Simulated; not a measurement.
# SiNH3 (singlet): correlated methods under varied settings at distance Si1–H3 = 2.123 Å

What do other methods and options give for SiNH3 (singlet) at this geometry, and how long do they take?

Computed with an electronic-structure code, Gaussian basis. Level: the settings change from run to run.

27 further runs of the same task are left out: 2 for a known fault of the program, 17 that didn't finish, 8 set aside as unsound or not needed.

### 1 The system

The geometry derives from a PBE0/def2-TZVP stationary point (not a proven minimum). One bond is set to the value named and the two fragments are kept rigid.

5 atoms, charge 0, spin multiplicity 1.

Atoms are counted from 1 here; the program's logs count them from 0.

Bond lengths: Si1–N2 1.707 Å, N2–H4 1.008 Å, N2–H5 1.008 Å. Angles: Si1–N2–H4 126.3°, Si1–N2–H5 121.7°, H4–N2–H5 112.0°.

### 2 CISD/STO-3G

File in.yaml:

```yaml
crystal:
  periodic: [false, false, false]
  atoms:
    - {symbol: Si, position_ang: [0.000000, -0.094178, 0.622625]}
    - {symbol: N, position_ang: [0.000000, 0.036352, -1.079405]}
    - {symbol: H, position_ang: [0.000000, 2.005605, 0.935740]}
    - {symbol: H, position_ang: [0.000000, 0.892144, -1.612036]}
    - {symbol: H, position_ang: [0.000000, -0.778719, -1.672897]}
basis:
  gaussian: {orbitals: STO-3G}
correlation: {active_space: {ras: {orbitals: [6, 0, 5], electrons: 12, max_holes: 2, max_particles: 2}, fixed_orbitals: true}}
accuracy: high
```

Started as:

```
$ dft run in.yaml --threads 1 --pin off --events-out ev --progress --plain --max-ram 2393MiB
```

The program printed:

```text
Functional definition: HF
  name "HF"
  cite "Fock, Z. Phys. 61, 126 (1930) doi:10.1007/BF01340294"
  parent pbe
  exchange = exact_x
  correlation = 0
288 factors; integrals over basis functions are off by at most 1.6e-8 eV
mean field evaluation 1: about -9275.8697 eV, gradient 1.6e1 eV
mean field evaluation 2: about -9275.9185 eV, gradient 1.6e1 eV
mean field evaluation 4: about -9277.4431 eV, gradient 1.4e0 eV
mean field evaluation 8: about -9277.4514 eV, gradient 1.5e-3 eV
mean field -9277.45136972 eV, -340.9400493547 hartree, gradient 2.5e-8 eV, S^2 0.000000; 0 other end points of the search recorded, 0 dependent functions left out
reference -9277.45136972 eV, -340.9400493547 hartree; 12, 12 occupied and 5, 5 virtual orbitals, 288 factors
state -9280.91105749 eV, -341.0671905352 hartree
Total energy: -9280.91105749 eV, -341.0671905352 hartree
```

Run time: 0.15 s. Hardware: 1 thread of Arm Neoverse V1, shared host.

From the report: 725 determinants.

### 3 HF/6-31G

Changes to in.yaml since step 2:

```diff
@@ -9,4 +9,5 @@
 basis:
-  gaussian: {orbitals: STO-3G}
-correlation: {active_space: {ras: {orbitals: [6, 0, 5], electrons: 12, max_holes: 2, max_particles: 2}, fixed_orbitals: true}}
-accuracy: high
+  gaussian: {orbitals: 6-31G}
+magnetization: {spin_polarized: false}
+hamiltonian: {xc: hf}
+output: {forces: true, orbitals: {seedname: orbitals}}
```

The command is unchanged.

The program printed (excerpt; [...] marks lines left out):

```text
Functional definition: HF
  name "HF"
  cite "Fock, Z. Phys. 61, 126 (1930) doi:10.1007/BF01340294"
  parent pbe
[...]
368 factors; integrals over basis functions are off by at most 2.4e-4 eV
[...]
mean field -9387.88462248 eV, -344.9983965393 hartree, gradient 8.3e-6 eV, S^2 0.000000; 0 other end points of the search recorded, 0 dependent functions left out
[...]
reference -9387.88462248 eV, -344.9983965393 hartree; 12, 12 occupied and 16, 16 virtual orbitals, 368 factors
Total energy: -9387.88462248 eV, -344.9983965393 hartree
Atom 0 at     0.000000    -0.094178     0.622625 Å, force    -0.000000     2.707679     1.495053 eV/Å
Atom 1 at     0.000000     0.036352    -1.079405 Å, force     0.000000     0.151940    -1.756110 eV/Å
Atom 2 at     0.000000     2.005605     0.935740 Å, force     0.000000    -2.760762    -0.413676 eV/Å
Atom 3 at     0.000000     0.892144    -1.612036 Å, force    -0.000000    -0.493740     0.379189 eV/Å
Atom 4 at     0.000000    -0.778719    -1.672897 Å, force    -0.000000     0.394883     0.295544 eV/Å
Dipole moment:    -0.000000    -0.334398    -0.500813 e Å
```

It took 0.27 s on 1 thread of Arm Neoverse V1, shared host.

### 4 BCCD on RHF/cc-pVDZ

Changes to in.yaml since step 3:

```diff
@@ -9,5 +9,5 @@
 basis:
-  gaussian: {orbitals: 6-31G}
+  gaussian: {orbitals: cc-pVDZ}
 magnetization: {spin_polarized: false}
-hamiltonian: {xc: hf}
-output: {forces: true, orbitals: {seedname: orbitals}}
+correlation: {method: bccd, electrons: outside_noble_gas}
+output: {forces: true}
```

Same command.

The program printed (excerpt; [...] marks lines left out):

```text
Functional definition: HF
  name "HF"
  cite "Fock, Z. Phys. 61, 126 (1930) doi:10.1007/BF01340294"
  parent pbe
[...]
450 factors; integrals over basis functions are off by at most 1.5e-3 eV
[...]
mean field -9389.60160116 eV, -345.0614943421 hartree, gradient 1.3e-6 eV, S^2 0.000000; 0 other end points of the search recorded, 0 dependent functions left out
6 core orbitals not correlated: weight in the atoms' cores, before any rotation towards them, 1.000 or more for the frozen orbitals, at most 0.000 for the correlated occupied ones
reference -9389.60160116 eV, -345.0614943421 hartree; 6, 6 occupied and 35, 35 virtual orbitals, 450 factors
second order -7.15402146 eV of doubles, -0.00000000 eV of singles
cycle   1  -7.67136241 eV  change   -5.2e-1 eV  update   9.0e-2
[...]
cycle  11  -8.04327531 eV  change   -4.0e-6 eV  update   3.2e-6
[...]
Total energy: -9397.64487647 eV, -345.3570792579 hartree
Atom 0 at     0.000000    -0.094178     0.622625 Å, force     0.000000     2.489562     1.004710 eV/Å
Atom 1 at     0.000000     0.036352    -1.079405 Å, force     0.000000     0.110781    -0.058287 eV/Å
Atom 2 at     0.000000     2.005605     0.935740 Å, force    -0.000000    -2.557700    -0.405024 eV/Å
Atom 3 at     0.000000     0.892144    -1.612036 Å, force    -0.000000     0.386265    -0.227756 eV/Å
Atom 4 at     0.000000    -0.778719    -1.672897 Å, force     0.000000    -0.428909    -0.313643 eV/Å
Dipole moment:    -0.000000    -0.279988    -0.537892 e Å
```

It took 1.4 s on 1 thread of Arm Neoverse V1, shared host.

From the report: correlation -8.0433 eV; largest double amplitude 0.13.

### 5 FCI/STO-3G

Changes to in.yaml since step 4:

```diff
@@ -9,5 +9,4 @@
 basis:
-  gaussian: {orbitals: cc-pVDZ}
-magnetization: {spin_polarized: false}
-correlation: {method: bccd, electrons: outside_noble_gas}
+  gaussian: {orbitals: STO-3G}
+correlation: {method: fci, electrons: outside_noble_gas}
 output: {forces: true}
```

Same command.

The program printed (excerpt; [...] marks lines left out):

```text
Functional definition: HF
  name "HF"
  cite "Fock, Z. Phys. 61, 126 (1930) doi:10.1007/BF01340294"
  parent pbe
[...]
283 factors; integrals over basis functions are off by at most 2.8e-8 eV
[...]
mean field -9277.45136971 eV, -340.9400493545 hartree, gradient 2.8e-6 eV, S^2 0.000000; 0 other end points of the search recorded, 0 dependent functions left out; unrestricted orbitals would lower it
[...]
6 core orbitals not correlated: weight in the atoms' cores, before any rotation towards them, 1.000 or more for the frozen orbitals, at most 0.000 for the correlated occupied ones
reference -9277.45136971 eV, -340.9400493545 hartree; 6, 6 occupied and 5, 5 virtual orbitals, 283 factors
state -9281.30152632 eV, -341.0815400003 hartree
[...]
Total energy: -9281.30152632 eV, -341.0815400003 hartree
Atom 0 at     0.000000    -0.094178     0.622625 Å, force    -0.000000     3.836927     0.463455 eV/Å
Atom 1 at     0.000000     0.036352    -1.079405 Å, force     0.000000     0.018650     2.973232 eV/Å
Atom 2 at     0.000000     2.005605     0.935740 Å, force     0.000000    -3.938696    -0.688398 eV/Å
Atom 3 at     0.000000     0.892144    -1.612036 Å, force    -0.000000     1.576791    -1.306972 eV/Å
Atom 4 at     0.000000    -0.778719    -1.672897 Å, force    -0.000000    -1.493672    -1.441317 eV/Å
Dipole moment:     0.000000    -0.235504    -0.356669 e Å
```

Wall time 1 s (1 thread of Arm Neoverse V1, shared host).

From the report: 107,604 determinants, symmetry A'.

### 6 CCSD(T)/def2-mTZVP

Changes to in.yaml since step 5:

```diff
@@ -9,4 +9,5 @@
 basis:
-  gaussian: {orbitals: STO-3G}
-correlation: {method: fci, electrons: outside_noble_gas}
-output: {forces: true}
+  gaussian: {orbitals: def2-mTZVP}
+magnetization: {spin_polarized: false}
+hamiltonian: {xc: {name: PBE}, pseudopotentials: {relativity: none}}
+correlation: {method: ccsd_t, electrons: outside_noble_gas, diis_vectors: 12}
```

The command is unchanged.

The program printed (excerpt; [...] marks lines left out):

```text
Functional definition: PBE
  name "PBE"
  cite "Perdew, Burke & Ernzerhof, Phys. Rev. Lett. 77, 3865 (1996) doi:10.1103/PhysRevLett.77.3865"
  parent pbe
[...]
445 factors; integrals over basis functions are off by at most 1.3e-3 eV
[...]
mean field -9409.45085563 eV, -345.7909409894 hartree, gradient 2.6e-6 eV, S^2 0.000000; 0 other end points of the search recorded, 0 dependent functions left out
6 core orbitals not correlated: weight in the atoms' cores, before any rotation towards them, 1.000 or more for the frozen orbitals, at most 0.000 for the correlated occupied ones
reference -9389.39594584 eV, -345.0539366485 hartree; 6, 6 occupied and 38, 38 virtual orbitals, 445 factors
second order -7.44100417 eV of doubles, -0.41580371 eV of singles
cycle   1  -7.84097111 eV  change   -9.2e-4 eV  update   9.3e-2
[...]
cycle  10  -8.25431589 eV  change   -2.2e-6 eV  update   6.8e-6
perturbative correction -0.30616153 eV, -0.0112512287 hartree
Total energy: -9397.95642326 eV, -345.3685283912 hartree
```

Run time: 1.4 s. Hardware: 1 thread of Arm Neoverse V1, shared host.

From the report: correlation -8.5605 eV; T1 0.016; largest double amplitude 0.10. The orbitals are Kohn-Sham ones, so correlation energy and T1 don't compare with those on Hartree-Fock orbitals.

### 7 CASSCF(2,6)/cc-pVDZ

Changes to in.yaml since step 6:

```diff
@@ -9,5 +9,5 @@
 basis:
-  gaussian: {orbitals: def2-mTZVP}
-magnetization: {spin_polarized: false}
-hamiltonian: {xc: {name: PBE}, pseudopotentials: {relativity: none}}
-correlation: {method: ccsd_t, electrons: outside_noble_gas, diis_vectors: 12}
+  gaussian: {orbitals: cc-pVDZ, point_charges: [{charge: -1.00, position_ang: [4.981, -0.228, 0.582]}]}
+correlation: {active_space: {window: {electrons: 2, orbitals: 6}}}
+scf: {lower_state_search: light}
+output: {forces: true}
```

Same command.

The program printed (excerpt; [...] marks lines left out):

```text
Functional definition: HF
  name "HF"
  cite "Fock, Z. Phys. 61, 126 (1930) doi:10.1007/BF01340294"
  parent pbe
[...]
450 factors; integrals over basis functions are off by at most 1.5e-3 eV
[...]
mean field -9389.68559126 eV, -345.0645809215 hartree, gradient 1.5e-6 eV, S^2 0.000000; 0 other end points of the search recorded, 0 dependent functions left out
reference -9389.68559126 eV, -345.0645809215 hartree; 12, 12 occupied and 35, 35 virtual orbitals, 450 factors
state -9390.59498841 eV, -345.0980006500 hartree
[...]
Total energy: -9390.59498841 eV, -345.0980006500 hartree
Atom 0 at     0.000000    -0.094178     0.622625 Å, force     0.170688     2.550359     0.488817 eV/Å
Atom 1 at     0.000000     0.036352    -1.079405 Å, force    -0.305141     0.065902    -0.458310 eV/Å
Atom 2 at     0.000000     2.005605     0.935740 Å, force    -0.080789    -2.512405    -0.368156 eV/Å
Atom 3 at     0.000000     0.892144    -1.612036 Å, force     0.164540    -0.269802     0.208859 eV/Å
Atom 4 at     0.000000    -0.778719    -1.672897 Å, force     0.113434     0.189323     0.155184 eV/Å
Dipole moment:     0.140454    -0.314906    -0.486516 e Å
```

It took 2.4 s on 1 thread of Arm Neoverse V1, shared host.

From the report: 36 determinants; active occupations 1.93, 0.06, 0.00, 0.00, 0.00, 0.00.

### 8 CCSDT on RHF/6-31G

Changes to in.yaml since step 7:

```diff
@@ -9,4 +9,6 @@
 basis:
-  gaussian: {orbitals: cc-pVDZ, point_charges: [{charge: -1.00, position_ang: [4.981, -0.228, 0.582]}]}
-correlation: {active_space: {window: {electrons: 2, orbitals: 6}}}
+  gaussian: {orbitals: 6-31G}
+magnetization: {spin_polarized: false}
+correlation: {method: ccsdt, electrons: valence}
+accuracy: high
 scf: {lower_state_search: light}
```

The command is unchanged.

The program printed (excerpt; [...] marks lines left out):

```text
Functional definition: HF
  name "HF"
  cite "Fock, Z. Phys. 61, 126 (1930) doi:10.1007/BF01340294"
  parent pbe
[...]
670 factors; integrals over basis functions are off by at most 3.3e-9 eV
[...]
mean field -9387.88469738 eV, -344.9983992919 hartree, gradient 3.2e-8 eV, S^2 0.000000; 0 other end points of the search recorded, 0 dependent functions left out; unrestricted orbitals would lower it
6 core orbitals not correlated: weight in the atoms' cores, before any rotation towards them, 1.000 or more for the frozen orbitals, at most 0.000 for the correlated occupied ones
reference -9387.88469738 eV, -344.9983992919 hartree; 6, 6 occupied and 16, 16 virtual orbitals, 670 factors
second order -4.48840706 eV of doubles, -0.00000000 eV of singles
cycle   1  -4.82376445 eV  change   -3.4e-1 eV  update   9.8e-2
[...]
cycle  26  -5.35441289 eV  change  -5.1e-10 eV  update  3.5e-10
[...]
Total energy: -9393.23911027 eV, -345.1951703362 hartree
Atom 0 at     0.000000    -0.094178     0.622625 Å, force     0.000000     1.863955     2.340538 eV/Å
Atom 1 at     0.000000     0.036352    -1.079405 Å, force    -0.000000     0.231685    -1.519453 eV/Å
Atom 2 at     0.000000     2.005605     0.935740 Å, force     0.000000    -2.048490    -0.347795 eV/Å
Atom 3 at     0.000000     0.892144    -1.612036 Å, force     0.000000     0.379667    -0.179407 eV/Å
Atom 4 at     0.000000    -0.778719    -1.672897 Å, force    -0.000000    -0.426816    -0.293882 eV/Å
Dipole moment:    -0.000000    -0.207214    -0.561077 e Å
```

It took 4.5 s on 1 thread of Arm Neoverse V1, shared host.

From the report: correlation -5.3544 eV; T1 0.023; largest double amplitude 0.15.

### 9 BCCD on RHF/aug-cc-pVDZ

Changes to in.yaml since step 8:

```diff
@@ -9,7 +9,5 @@
 basis:
-  gaussian: {orbitals: 6-31G}
+  gaussian: {orbitals: aug-cc-pVDZ}
 magnetization: {spin_polarized: false}
-correlation: {method: ccsdt, electrons: valence}
-accuracy: high
-scf: {lower_state_search: light}
-output: {forces: true}
+correlation: {method: bccd, electrons: outside_noble_gas}
+scf: {lower_state_search: full}
```

The command is unchanged.

The program printed (excerpt; [...] marks lines left out):

```text
Functional definition: HF
  name "HF"
  cite "Fock, Z. Phys. 61, 126 (1930) doi:10.1007/BF01340294"
  parent pbe
[...]
759 factors; integrals over basis functions are off by at most 1.0e-3 eV
[...]
mean field -9389.83525415 eV, -345.0700809313 hartree, gradient 2.1e-6 eV, S^2 0.000000; 0 other end points of the search recorded, 0 dependent functions left out
6 core orbitals not correlated: weight in the atoms' cores, before any rotation towards them, 1.000 or more for the frozen orbitals, at most 0.000 for the correlated occupied ones
reference -9389.83525415 eV, -345.0700809313 hartree; 6, 6 occupied and 65, 65 virtual orbitals, 759 factors
second order -7.59717035 eV of doubles, -0.00000000 eV of singles
cycle   1  -8.09995058 eV  change   -5.0e-1 eV  update   9.0e-2
[...]
cycle  10  -8.46785619 eV  change    1.5e-5 eV  update   1.3e-5
Total energy: -9398.30311035 eV, -345.3812689067 hartree
```

It took 2 s on 1 thread of Arm Neoverse V1, shared host.

From the report: correlation -8.4679 eV; largest double amplitude 0.07.

### 10 BCCD(T) on RHF/STO-3G

Changes to in.yaml since step 9:

```diff
@@ -9,5 +9,4 @@
 basis:
-  gaussian: {orbitals: aug-cc-pVDZ}
+  gaussian: {orbitals: STO-3G, fitting: {mean_field: def2-universal-jkfit}}
 magnetization: {spin_polarized: false}
-correlation: {method: bccd, electrons: outside_noble_gas}
-scf: {lower_state_search: full}
+correlation: {method: bccd_t, electrons: outside_noble_gas}
```

Same command.

The program printed (excerpt; [...] marks lines left out):

```text
Functional definition: HF
  name "HF"
  cite "Fock, Z. Phys. 61, 126 (1930) doi:10.1007/BF01340294"
  parent pbe
[...]
259 factors; integrals over basis functions are off by at most 7.5e-3 eV
[...]
mean field -9277.46328178 eV, -340.9404871148 hartree, gradient 1.5e-6 eV, S^2 0.000000; 0 other end points of the search recorded, 0 dependent functions left out; unrestricted orbitals would lower it
6 core orbitals not correlated: weight in the atoms' cores, before any rotation towards them, 1.000 or more for the frozen orbitals, at most 0.000 for the correlated occupied ones
reference -9277.46328178 eV, -340.9404871148 hartree; 6, 6 occupied and 5, 5 virtual orbitals, 259 factors
second order -2.70301479 eV of doubles, -0.00000000 eV of singles
cycle   1  -3.26770047 eV  change   -5.6e-1 eV  update   1.1e-1
[...]
cycle  11  -3.71681336 eV  change    1.7e-6 eV  update   1.3e-6
perturbative correction -0.11890955 eV, -0.0043698452 hartree
Total energy: -9281.29900468 eV, -341.0814473317 hartree
```

Wall time 0.24 s (1 thread of Arm Neoverse V1, shared host).

From the report: correlation -3.8357 eV; largest double amplitude 0.24.

### 11 All runs side by side

Where basis and cores are those of an earlier RCCSDT(Q)/cc-pVDZ run (-9397.9583 eV), and the state is the same kind, the miss against it is given.

```
                                      level         correlated  functions  energy (eV)  from RCCSDT(Q) (meV)    time
                                CISD/STO-3G  outside noble gas         17   -9280.9111                        0.15 s
                                   HF/6-31G                            28   -9387.8846                        0.27 s
                        BCCD on RHF/cc-pVDZ  outside noble gas         47   -9397.6449                 313.4   1.4 s
                                 FCI/STO-3G  outside noble gas         17   -9281.3015                           1 s
       CCSD(T)/def2-mTZVP (on PBE orbitals)  outside noble gas         50   -9397.9564                         1.4 s
CASSCF(2,6)/cc-pVDZ (beside a point charge)                            47   -9390.5950                         2.4 s
                         CCSDT on RHF/6-31G            valence         28   -9393.2391                         4.5 s
                    BCCD on RHF/aug-cc-pVDZ  outside noble gas         77   -9398.3031                           2 s
                      BCCD(T) on RHF/STO-3G  outside noble gas         17   -9281.2990                        0.24 s
```

### 12 Summary of results

| quantity | value |
| --- | --- |
| runs | 9 |
| quickest | CISD/STO-3G, 0.15 s |
| slowest | CCSDT on RHF/6-31G, 4.5 s |

**Reading.** Total energies in different bases, with other cores or another treatment of relativity can't be set against each other. CCSDT on RHF/6-31G took 30 times as long as CISD/STO-3G; the jobs differ in more than the method.
